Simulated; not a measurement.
A calculation on rock-salt NaBr returned lattice constant a 5.785 Å, bulk modulus 26.5 GPa, cohesive energy 3.19 eV/atom.

For reference: lattice constant a 5.926 Å (measured, low temperature, zero-point motion not removed; as tabulated in Doll and Stoll (1998), arXiv:cond-mat/9801031); bulk modulus 22.6 GPa (measured, 4 K, zero-point motion not removed; as tabulated in Doll and Stoll (1998), arXiv:cond-mat/9801031).

Question: Which level of theory produced these numbers?
(A) PBE
(B) HSE06
(C) LDA
(D) PBEsol

Answer: C, LDA

The others give: PBEsol 5.927 Å, 21.5 GPa, 2.95 eV/atom; HSE06 5.992 Å, 20.4 GPa, 2.84 eV/atom; PBE 6.036 Å, 19.4 GPa, 2.81 eV/atom.

Unless a cell is named, each level is at its own relaxed cell (HSE06 26.89, LDA 24.20, PBE 27.49, PBEsol 26.03 Å³/atom).

The program's density-functional and Hartree–Fock values are scalar-relativistic unless marked +SOC, with PAW data made under PBE.
